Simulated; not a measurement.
# BH₄O (doublet): correlated methods under varied settings at distance B1–H4 along a hydrogen transfer = 1.657 Å

Aim: run BH₄O (doublet) at one geometry under a spread of methods and options, and see what each costs and gives.

Program: an electronic-structure code, Gaussian basis. Level of theory: the settings change from run to run. These are calculated values, not measurements.

11 further runs of the same task are left out: 4 for a mislabelled method, 6 that didn't finish, 1 set aside as unsound or not needed.

## 1. The geometry

The geometry derives from fragments relaxed apart (PBE0/def2-TZVP) and kept rigid, so it is no stationary point. A hydrogen atom is moved between rigid fragments.

6 atoms, charge 0, spin multiplicity 2.

Atoms are counted from 1 here; the program's logs count them from 0.

Bond lengths: B1–H2 1.193 Å, B1–H3 1.193 Å, H4–O5 1.175 Å, O5–H6 0.973 Å. Angles: H2–B1–H3 120.0°, H4–O5–H6 105.0°.

## 2. MRCISD+Q(9,5)/6-31G

Input file in.yaml:

```yaml
crystal:
  periodic: [false, false, false]
  atoms:
    - {symbol: B, position_ang: [-1.585034, 0.030718, 0.000000]}
    - {symbol: H, position_ang: [-2.181767, 1.064290, 0.000000]}
    - {symbol: H, position_ang: [-2.181767, -1.002853, 0.000000]}
    - {symbol: H, position_ang: [0.071966, 0.030718, 0.000000]}
    - {symbol: O, position_ang: [1.246966, 0.030718, 0.000000]}
    - {symbol: H, position_ang: [1.498825, -0.909232, 0.000000]}
basis:
  gaussian: {orbitals: 6-31G}
magnetization: {spin_polarized: false, initial_magnetization: 1}
correlation: {method: fic_mrcisd_q, electrons: all, active_space: {window: {electrons: 9, orbitals: 5}, states: [{multiplicity: 2, weights: [1, 1, 1]}], root: 2}}
```

Command:

```
$ dft run in.yaml --threads 1 --pin off --events-out ev --progress --plain --max-ram 2393MiB
```

The log of the run:

```text
Functional definition: HF
  name "HF"
  cite "Fock, Z. Phys. 61, 126 (1930) doi:10.1007/BF01340294"
  parent pbe
  exchange = exact_x
  correlation = 0
542 factors; integrals over basis functions are off by at most 1.1e-7 eV
mean field evaluation 1: about -2764.0982 eV, gradient 3.2e1 eV
mean field evaluation 2: about -2764.0954 eV, gradient 3.2e1 eV
mean field evaluation 4: about -2766.9526 eV, gradient 2.3e0 eV
mean field evaluation 8: about -2767.0039 eV, gradient 7.2e-3 eV
mean field evaluation 16: about -2764.8455 eV, gradient 4.6e-2 eV
mean field evaluation 32: about -2764.8457 eV, gradient 2.9e-5 eV
mean field -2767.00387789 eV, -101.6855169699 hartree, gradient 1.9e-6 eV, S^2 0.750000; 4 other end points of the search recorded, 0 dependent functions left out
reference -2767.00387789 eV, -101.6855169699 hartree; 9, 8 occupied and 17, 18 virtual orbitals, 542 factors
state -2766.28914073 eV, -101.6592508638 hartree
state -2764.61319388 eV, -101.5976609531 hartree
state -2761.59239140 eV, -101.4866485094 hartree
contracted CI cycle   1: correlation 0.00000000 eV, 0.0000000000 hartree, residual 2.14e1 eV
contracted CI cycle   2: correlation -5.19205461 eV, -0.1908044876 hartree, residual 5.00e0 eV
contracted CI cycle   3: correlation -5.61014111 eV, -0.2061688833 hartree, residual 1.35e0 eV
contracted CI cycle   4: correlation -5.64049204 eV, -0.2072842592 hartree, residual 3.66e-1 eV
contracted CI cycle   5: correlation -5.64263020 eV, -0.2073628350 hartree, residual 1.04e-1 eV
contracted CI cycle   6: correlation -5.64281586 eV, -0.2073696579 hartree, residual 3.39e-2 eV
contracted CI cycle   7: correlation -5.64283432 eV, -0.2073703362 hartree, residual 1.14e-2 eV
contracted CI cycle   8: correlation -5.64283624 eV, -0.2073704070 hartree, residual 3.02e-3 eV
contracted CI cycle   9: correlation -5.64283637 eV, -0.2073704119 hartree, residual 7.30e-4 eV
state -2766.28914073 eV, -101.6592508638 hartree; corrected -2772.52864182 eV, -101.8885482996 hartree
contracted CI cycle   1: correlation 0.00000000 eV, 0.0000000000 hartree, residual 2.01e1 eV
contracted CI cycle   2: correlation -4.47865444 eV, -0.1645875151 hartree, residual 4.31e0 eV
contracted CI cycle   3: correlation -4.78505738 eV, -0.1758476152 hartree, residual 1.31e0 eV
contracted CI cycle   4: correlation -4.81204525 eV, -0.1768394011 hartree, residual 3.77e-1 eV
contracted CI cycle   5: correlation -4.81436217 eV, -0.1769245463 hartree, residual 1.10e-1 eV
contracted CI cycle   6: correlation -4.81455686 eV, -0.1769317013 hartree, residual 3.40e-2 eV
contracted CI cycle   7: correlation -4.81457769 eV, -0.1769324668 hartree, residual 1.15e-2 eV
contracted CI cycle   8: correlation -4.81457983 eV, -0.1769325453 hartree, residual 4.04e-3 eV
contracted CI cycle   9: correlation -4.81458015 eV, -0.1769325570 hartree, residual 1.43e-3 eV
state -2764.61319388 eV, -101.5976609531 hartree; corrected -2769.80004913 eV, -101.7882743676 hartree
contracted CI cycle   1: correlation 0.00000000 eV, 0.0000000000 hartree, residual 2.07e1 eV
contracted CI cycle   2: correlation -4.80965835 eV, -0.1767516843 hartree, residual 4.77e0 eV
contracted CI cycle   3: correlation -5.22147957 eV, -0.1918858351 hartree, residual 1.52e0 eV
contracted CI cycle   4: correlation -5.26814043 eV, -0.1936005899 hartree, residual 5.44e-1 eV
contracted CI cycle   5: correlation -5.27542429 eV, -0.1938682668 hartree, residual 2.38e-1 eV
contracted CI cycle   6: correlation -5.27667623 eV, -0.1939142746 hartree, residual 9.90e-2 eV
contracted CI cycle   7: correlation -5.27685733 eV, -0.1939209303 hartree, residual 3.25e-2 eV
contracted CI cycle   8: correlation -5.27687562 eV, -0.1939216021 hartree, residual 1.11e-2 eV
contracted CI cycle   9: correlation -5.27687781 eV, -0.1939216828 hartree, residual 3.71e-3 eV
contracted CI cycle  10: correlation -5.27687807 eV, -0.1939216924 hartree, residual 1.38e-3 eV
state -2761.59239140 eV, -101.4866485094 hartree; corrected -2767.43981221 eV, -101.7015372607 hartree
WARN: 2 active orbitals are nearly empty or full. The corrections depend on them more than the energy does, and are more stable in an active space without them
Total energy: -2767.43981221 eV, -101.7015372607 hartree
```

Wall time 2.1 s (1 thread of Arm Neoverse N1, shared host).

From the report: 4 determinants; active occupations (of the averaged states) 2.00, 2.00, 1.67, 1.67, 1.67. The report marks this result as in doubt.

## 3. BCCD on ROHF/STO-3G

Changes to in.yaml since step 2:

```diff
@@ -10,4 +10,7 @@
 basis:
-  gaussian: {orbitals: 6-31G}
+  gaussian: {orbitals: STO-3G}
 magnetization: {spin_polarized: false, initial_magnetization: 1}
-correlation: {method: fic_mrcisd_q, electrons: all, active_space: {window: {electrons: 9, orbitals: 5}, states: [{multiplicity: 2, weights: [1, 1, 1]}], root: 2}}
+correlation: {method: bccd, electrons: outside_noble_gas, diis_vectors: 1}
+accuracy: high
+scf: {lower_state_search: light}
+output: {forces: true}
```

Same command.

The log of the run:

```text
Functional definition: HF
  name "HF"
  cite "Fock, Z. Phys. 61, 126 (1930) doi:10.1007/BF01340294"
  parent pbe
  exchange = exact_x
  correlation = 0
219 factors; integrals over basis functions are off by at most 5.8e-8 eV
mean field evaluation 1: about -2727.4107 eV, gradient 2.3e1 eV
mean field evaluation 2: about -2727.4578 eV, gradient 2.3e1 eV
mean field evaluation 4: about -2730.3982 eV, gradient 1.9e0 eV
mean field evaluation 8: about -2730.4425 eV, gradient 3.8e-2 eV
mean field evaluation 16: about -2729.7506 eV, gradient 1.1e1 eV
mean field evaluation 32: about -2728.8430 eV, gradient 8.7e-1 eV
mean field evaluation 64: about -2728.7855 eV, gradient 1.9e-1 eV
mean field evaluation 96: about -2728.2063 eV, gradient 2.7e-4 eV
mean field evaluation 128: about -2728.2217 eV, gradient 1.4e0 eV
mean field evaluation 160: about -2730.4425 eV, gradient 5.1e-2 eV
mean field -2730.44247409 eV, -100.3419101625 hartree, gradient 3.7e-8 eV, S^2 0.750000; 6 other end points of the search recorded, 0 dependent functions left out
mean field evaluation 192: about -2730.8063 eV, gradient 1.5e-1 eV
mean field evaluation 224: about -2730.7373 eV, gradient 1.6e0 eV
determinant -2730.44247409 eV, -100.3419101625 hartree, with singles and doubles -2733.51415567 eV, -100.4547923784 hartree
determinant -2728.76820726 eV, -100.2803819914 hartree, with singles and doubles -2731.36151032 eV, -100.3756841211 hartree
determinant -2728.20634260 eV, -100.2597338459 hartree, with singles and doubles -2731.49913957 eV, -100.3807419024 hartree
2 core orbitals not correlated: weight in the atoms' cores, before any rotation towards them, 1.000 or more for the frozen orbitals, at most 0.000 for the correlated occupied ones
reference -2730.44247409 eV, -100.3419101625 hartree; 7, 6 occupied and 5, 6 virtual orbitals, 219 factors
second order -2.01017161 eV of doubles, -0.11112303 eV of singles
cycle   1  -3.08488930 eV  change   -1.3e-2 eV  update   1.2e-2
cycle   2  -3.07635958 eV  change    8.5e-3 eV  update   5.0e-3
cycle   3  -3.07085354 eV  change    5.5e-3 eV  update   3.2e-3
cycle   4  -3.06845687 eV  change    2.4e-3 eV  update   1.3e-3
cycle   5  -3.06875872 eV  change   -3.0e-4 eV  update   6.9e-4
cycle   6  -3.06863879 eV  change    1.2e-4 eV  update   5.0e-4
cycle   7  -3.06858340 eV  change    5.5e-5 eV  update   3.5e-4
cycle   8  -3.06850606 eV  change    7.7e-5 eV  update   2.6e-4
cycle   9  -3.06849833 eV  change    7.7e-6 eV  update   1.8e-4
cycle  10  -3.06848073 eV  change    1.8e-5 eV  update   1.4e-4
cycle  11  -3.06846753 eV  change    1.3e-5 eV  update   9.6e-5
cycle  12  -3.06844992 eV  change    1.8e-5 eV  update   7.2e-5
cycle  13  -3.06844753 eV  change    2.4e-6 eV  update   5.1e-5
cycle  14  -3.06844339 eV  change    4.1e-6 eV  update   3.8e-5
cycle  15  -3.06844016 eV  change    3.2e-6 eV  update   2.7e-5
cycle  16  -3.06843584 eV  change    4.3e-6 eV  update   2.0e-5
cycle  17  -3.06843518 eV  change    6.7e-7 eV  update   1.4e-5
cycle  18  -3.06843414 eV  change    1.0e-6 eV  update   1.1e-5
cycle  19  -3.06843328 eV  change    8.6e-7 eV  update   7.5e-6
cycle  20  -3.06843220 eV  change    1.1e-6 eV  update   5.6e-6
cycle  21  -3.06843195 eV  change    2.5e-7 eV  update   3.9e-6
cycle  22  -3.06843172 eV  change    2.3e-7 eV  update   2.9e-6
cycle  23  -3.06843150 eV  change    2.2e-7 eV  update   2.1e-6
cycle  24  -3.06843117 eV  change    3.4e-7 eV  update   1.6e-6
cycle  25  -3.06843117 eV  change   -8.1e-9 eV  update   1.1e-6
cycle  26  -3.06843110 eV  change    7.8e-8 eV  update   8.1e-7
cycle  27  -3.06843103 eV  change    6.8e-8 eV  update   5.7e-7
cycle  28  -3.06843092 eV  change    1.1e-7 eV  update   4.3e-7
cycle  29  -3.06843096 eV  change   -4.7e-8 eV  update   3.0e-7
cycle  30  -3.06843092 eV  change    4.7e-8 eV  update   2.2e-7
cycle  31  -3.06843093 eV  change   -1.4e-8 eV  update   1.6e-7
cycle  32  -3.06843089 eV  change    4.4e-8 eV  update   1.2e-7
cycle  33  -3.06843085 eV  change    3.2e-8 eV  update   7.7e-8
cycle  34  -3.06843085 eV  change    4.8e-9 eV  update   7.5e-8
cycle  35  -3.06843063 eV  change    2.2e-7 eV  update   7.7e-8
cycle  36  -3.06843052 eV  change    1.1e-7 eV  update   4.8e-8
cycle  37  -3.06843051 eV  change    1.4e-8 eV  update   2.5e-8
cycle  38  -3.06843053 eV  change   -1.8e-8 eV  update   1.0e-8
cycle  39  -3.06843053 eV  change   -4.3e-9 eV  update   6.3e-9
cycle  40  -3.06843053 eV  change   -2.3e-9 eV  update   4.2e-9
cycle  41  -3.06843054 eV  change   -1.3e-9 eV  update   2.8e-9
cycle  42  -3.06843054 eV  change  -1.8e-10 eV  update   2.0e-9
cycle  43  -3.06843054 eV  change   2.8e-10 eV  update   1.3e-9
cycle  44  -3.06843054 eV  change   9.0e-11 eV  update  9.6e-10
cycle  45  -3.06843054 eV  change   1.5e-10 eV  update  6.7e-10
the calculation of the forces begins
Total energy: -2733.51090463 eV, -100.4546729048 hartree
Atom 0 at    -1.585034     0.030718     0.000000 Å, force     0.364619    -0.059199    -0.000000 eV/Å
Atom 1 at    -2.181767     1.064290     0.000000 Å, force     0.256983    -0.103480     0.000000 eV/Å
Atom 2 at    -2.181767    -1.002853     0.000000 Å, force     0.228554     0.089945     0.000000 eV/Å
Atom 3 at     0.071966     0.030718     0.000000 Å, force     0.839978    -0.555884     0.000000 eV/Å
Atom 4 at     1.246966     0.030718     0.000000 Å, force    -1.766374     4.239776    -0.000000 eV/Å
Atom 5 at     1.498825    -0.909232     0.000000 Å, force     0.076239    -3.611157     0.000000 eV/Å
Dipole moment:    -0.140451    -0.238012     0.000000 e Å
```

It took 1.2 s on 1 thread of Arm Neoverse N1, shared host.

From the report: correlation -3.0684 eV; largest double amplitude 0.09.

## 4. CCSDT on ROHF/STO-3G

Changes to in.yaml since step 3:

```diff
@@ -12,5 +12,3 @@
 magnetization: {spin_polarized: false, initial_magnetization: 1}
-correlation: {method: bccd, electrons: outside_noble_gas, diis_vectors: 1}
-accuracy: high
-scf: {lower_state_search: light}
+correlation: {method: ccsdt, electrons: outside_noble_gas, diis_vectors: 4}
 output: {forces: true}
```

Launched as before.

The log of the run:

```text
Functional definition: HF
  name "HF"
  cite "Fock, Z. Phys. 61, 126 (1930) doi:10.1007/BF01340294"
  parent pbe
  exchange = exact_x
  correlation = 0
215 factors; integrals over basis functions are off by at most 6.9e-8 eV
mean field evaluation 1: about -2727.4107 eV, gradient 2.3e1 eV
mean field evaluation 2: about -2727.4578 eV, gradient 2.3e1 eV
mean field evaluation 4: about -2730.3982 eV, gradient 1.9e0 eV
mean field evaluation 8: about -2730.4425 eV, gradient 3.8e-2 eV
mean field evaluation 16: about -2730.3776 eV, gradient 4.9e-1 eV
mean field evaluation 32: about -2729.8474 eV, gradient 5.9e0 eV
mean field evaluation 64: about -2728.7682 eV, gradient 3.8e-3 eV
mean field evaluation 96: about -2724.5158 eV, gradient 8.9e0 eV
mean field evaluation 128: about -2728.2063 eV, gradient 4.2e-2 eV
mean field evaluation 160: about -2730.4425 eV, gradient 3.0e-4 eV
mean field -2730.44247409 eV, -100.3419101625 hartree, gradient 2.8e-6 eV, S^2 0.750000; 6 other end points of the search recorded, 0 dependent functions left out
mean field evaluation 192: about -2730.8038 eV, gradient 4.3e-4 eV
mean field evaluation 224: about -2728.8177 eV, gradient 6.5e-2 eV
determinant -2730.44247409 eV, -100.3419101625 hartree, with singles and doubles -2733.51415570 eV, -100.4547923795 hartree
determinant -2728.76820726 eV, -100.2803819914 hartree, with singles and doubles -2731.36151027 eV, -100.3756841190 hartree
determinant -2728.20634260 eV, -100.2597338459 hartree, with singles and doubles -2731.49913966 eV, -100.3807419058 hartree
2 core orbitals not correlated: weight in the atoms' cores, before any rotation towards them, 1.000 or more for the frozen orbitals, at most 0.000 for the correlated occupied ones
reference -2730.44247409 eV, -100.3419101625 hartree; 7, 6 occupied and 5, 6 virtual orbitals, 215 factors
second order -2.01017166 eV of doubles, -0.11112311 eV of singles
cycle   1  -2.70009870 eV  change   -5.7e-1 eV  update   6.9e-2
cycle   2  -3.04369895 eV  change   -3.4e-1 eV  update   3.2e-2
cycle   3  -3.08750556 eV  change   -4.4e-2 eV  update   1.6e-2
cycle   4  -3.09972058 eV  change   -1.2e-2 eV  update   9.1e-3
cycle   5  -3.09961082 eV  change    1.1e-4 eV  update   5.2e-3
cycle   6  -3.09887149 eV  change    7.4e-4 eV  update   2.9e-3
cycle   7  -3.09887841 eV  change   -6.9e-6 eV  update   1.3e-3
cycle   8  -3.09882112 eV  change    5.7e-5 eV  update   6.0e-4
cycle   9  -3.09896515 eV  change   -1.4e-4 eV  update   2.8e-4
cycle  10  -3.09901932 eV  change   -5.4e-5 eV  update   1.4e-4
cycle  11  -3.09910003 eV  change   -8.1e-5 eV  update   8.9e-5
cycle  12  -3.09911428 eV  change   -1.4e-5 eV  update   6.4e-5
cycle  13  -3.09913171 eV  change   -1.7e-5 eV  update   4.7e-5
cycle  14  -3.09914119 eV  change   -9.5e-6 eV  update   2.9e-5
cycle  15  -3.09914142 eV  change   -2.3e-7 eV  update   1.9e-5
cycle  16  -3.09913860 eV  change    2.8e-6 eV  update   1.0e-5
cycle  17  -3.09913566 eV  change    2.9e-6 eV  update   7.0e-6
cycle  18  -3.09913386 eV  change    1.8e-6 eV  update   4.3e-6
cycle  19  -3.09913275 eV  change    1.1e-6 eV  update   3.2e-6
cycle  20  -3.09913192 eV  change    8.3e-7 eV  update   2.2e-6
cycle  21  -3.09913117 eV  change    7.5e-7 eV  update   1.4e-6
cycle  22  -3.09913062 eV  change    5.5e-7 eV  update   9.4e-7
the calculation of the forces begins
Total energy: -2733.54160471 eV, -100.4558011121 hartree
Atom 0 at    -1.585034     0.030718     0.000000 Å, force     0.400124    -0.062088     0.000000 eV/Å
Atom 1 at    -2.181767     1.064290     0.000000 Å, force     0.244318    -0.085387    -0.000000 eV/Å
Atom 2 at    -2.181767    -1.002853     0.000000 Å, force     0.215097     0.071898     0.000000 eV/Å
Atom 3 at     0.071966     0.030718     0.000000 Å, force     0.804722    -0.538280    -0.000000 eV/Å
Atom 4 at     1.246966     0.030718     0.000000 Å, force    -1.757035     4.233199     0.000000 eV/Å
Atom 5 at     1.498825    -0.909232     0.000000 Å, force     0.092774    -3.619342     0.000000 eV/Å
Dipole moment:    -0.138177    -0.238053     0.000000 e Å
```

It took 2.8 s on 1 thread of Arm Neoverse N1, shared host.

From the report: correlation -3.0991 eV; T1 0.028; largest double amplitude 0.10.

## 5. BCCD/cc-pVDZ

Changes to in.yaml since step 4:

```diff
@@ -10,5 +10,7 @@
 basis:
-  gaussian: {orbitals: STO-3G}
+  gaussian: {orbitals: cc-pVDZ}
 magnetization: {spin_polarized: false, initial_magnetization: 1}
-correlation: {method: ccsdt, electrons: outside_noble_gas, diis_vectors: 4}
+hamiltonian: {xc: {name: B3LYP}}
+correlation: {method: bccd, electrons: valence}
+accuracy: high
 output: {forces: true}
```

Same command.

The log of the run:

```text
Functional definition: B3LYP
  name "B3LYP"
  cite "Stephens, Devlin, Chabalowski & Frisch, J. Phys. Chem. 98, 11623 (1994) doi:10.1021/j100096a001"
  cite "Becke, Phys. Rev. A 38, 3098 (1988) doi:10.1103/PhysRevA.38.3098"
  cite "Lee, Yang & Parr, Phys. Rev. B 37, 785 (1988) doi:10.1103/PhysRevB.37.785"
  cite "Vosko, Wilk & Nusair, Can. J. Phys. 58, 1200 (1980) doi:10.1139/p80-159"
  parameter a0 = 0.2
  parameter ax = 0.72
  parameter ac = 0.81
  exchange = (1 - a0 - ax)*slater_x + ax*b88_x + a0*exact_x
  correlation = (1 - ac)*vwn_rpa_c + ac*lyp_c
1004 factors; integrals over basis functions are off by at most 3.4e-9 eV
mean field evaluation 1: about -2780.6672 eV, gradient 4.6e1 eV
mean field evaluation 2: about -2780.7600 eV, gradient 4.6e1 eV
mean field evaluation 4: about -2782.5263 eV, gradient 2.4e1 eV
mean field evaluation 8: about -2784.9134 eV, gradient 9.4e-1 eV
mean field evaluation 16: about -2784.9170 eV, gradient 2.6e-4 eV
mean field evaluation 32: about -2724.6893 eV, gradient 8.3e1 eV
mean field -2784.91696049 eV, -102.3438106137 hartree, gradient 7.1e-8 eV, S^2 0.750000; 0 other end points of the search recorded, 0 dependent functions left out
mean field evaluation 64: about -2768.5702 eV, gradient 4.7e-1 eV
mean field evaluation 96: about -2764.1791 eV, gradient 1.3e0 eV
2 core orbitals not correlated: weight in the atoms' cores, before any rotation towards them, 1.000 or more for the frozen orbitals, at most 0.000 for the correlated occupied ones
reference -2768.03272401 eV, -101.7233263673 hartree; 7, 6 occupied and 39, 40 virtual orbitals, 1004 factors
second order -8.11022475 eV of doubles, -0.34092295 eV of singles
cycle   1  -8.63501276 eV  change   -1.8e-1 eV  update   7.8e-2
cycle   2  -8.84494852 eV  change   -2.1e-1 eV  update   3.6e-2
cycle   3  -8.94813721 eV  change   -1.0e-1 eV  update   1.2e-2
cycle   4  -8.95701343 eV  change   -8.9e-3 eV  update   4.1e-3
cycle   5  -8.95682714 eV  change    1.9e-4 eV  update   1.6e-3
cycle   6  -8.95675065 eV  change    7.6e-5 eV  update   7.5e-4
cycle   7  -8.95667937 eV  change    7.1e-5 eV  update   3.7e-4
cycle   8  -8.95669891 eV  change   -2.0e-5 eV  update   1.7e-4
cycle   9  -8.95674174 eV  change   -4.3e-5 eV  update   7.6e-5
cycle  10  -8.95673755 eV  change    4.2e-6 eV  update   2.7e-5
cycle  11  -8.95673164 eV  change    5.9e-6 eV  update   9.7e-6
cycle  12  -8.95673462 eV  change   -3.0e-6 eV  update   4.3e-6
cycle  13  -8.95673558 eV  change   -9.6e-7 eV  update   1.9e-6
cycle  14  -8.95673655 eV  change   -9.7e-7 eV  update   9.9e-7
cycle  15  -8.95673655 eV  change   -5.0e-9 eV  update   4.5e-7
cycle  16  -8.95673648 eV  change    7.6e-8 eV  update   2.3e-7
cycle  17  -8.95673649 eV  change   -8.0e-9 eV  update   1.0e-7
cycle  18  -8.95673652 eV  change   -3.0e-8 eV  update   5.2e-8
cycle  19  -8.95673653 eV  change   -1.5e-8 eV  update   3.0e-8
cycle  20  -8.95673662 eV  change   -8.5e-8 eV  update   8.2e-8
cycle  21  -8.95673661 eV  change    9.0e-9 eV  update   2.6e-8
cycle  22  -8.95673661 eV  change  -4.5e-10 eV  update   9.0e-9
cycle  23  -8.95673661 eV  change   -5.1e-9 eV  update   4.8e-9
cycle  24  -8.95673661 eV  change  -6.3e-10 eV  update   1.8e-9
cycle  25  -8.95673661 eV  change  -4.5e-10 eV  update  7.3e-10
the calculation of the forces begins
Total energy: -2776.98946062 eV, -102.0524803668 hartree
Atom 0 at    -1.585034     0.030718     0.000000 Å, force    -0.226429    -0.024931     0.000000 eV/Å
Atom 1 at    -2.181767     1.064290     0.000000 Å, force     0.182918     0.476524    -0.000000 eV/Å
Atom 2 at    -2.181767    -1.002853     0.000000 Å, force     0.170512    -0.492090    -0.000000 eV/Å
Atom 3 at     0.071966     0.030718     0.000000 Å, force     3.037656    -0.264335     0.000000 eV/Å
Atom 4 at     1.246966     0.030718     0.000000 Å, force    -2.695711     0.229251     0.000000 eV/Å
Atom 5 at     1.498825    -0.909232     0.000000 Å, force    -0.468946     0.075582     0.000000 eV/Å
Dipole moment:    -0.385967    -0.292186    -0.000000 e Å
```

It took 44 s on 1 thread of Arm Neoverse N1, shared host; peak memory 0.4 GiB.

From the report: correlation -8.9567 eV; largest double amplitude 0.05.

## 6. The runs in one table

Where basis and cores are those of an earlier UCCSDT(Q)/cc-pVDZ run (-2777.2346 eV), and the state is the same kind, the miss against it is given. † marks a result that the program doubts.

| level | correlated | functions | energy (eV) | from UCCSDT(Q) (meV) | time |
| --- | --- | --- | --- | --- | --- |
| MRCISD+Q(9,5)/6-31G (excited root 2 of an average) † | all | 26 | -2767.4398 |  | 2.1 s |
| BCCD on ROHF/STO-3G | outside noble gas | 14 | -2733.5109 |  | 1.2 s |
| CCSDT on ROHF/STO-3G | outside noble gas | 14 | -2733.5416 |  | 2.8 s |
| BCCD/cc-pVDZ (on B3LYP orbitals) | valence | 48 | -2776.9895 | 245.1 | 44 s |

## 7. Summary of results

| quantity | value |
| --- | --- |
| runs | 4 |
| quickest | BCCD on ROHF/STO-3G, 1.2 s |
| slowest | BCCD/cc-pVDZ (on B3LYP orbitals), 44 s |

In words: Total energies in different bases, with other cores or another treatment of relativity can't be set against each other. BCCD/cc-pVDZ (on B3LYP orbitals) took 36 times as long as BCCD on ROHF/STO-3G; the jobs differ in more than the method. Cores frozen from Kohn-Sham orbitals shift the total energy.
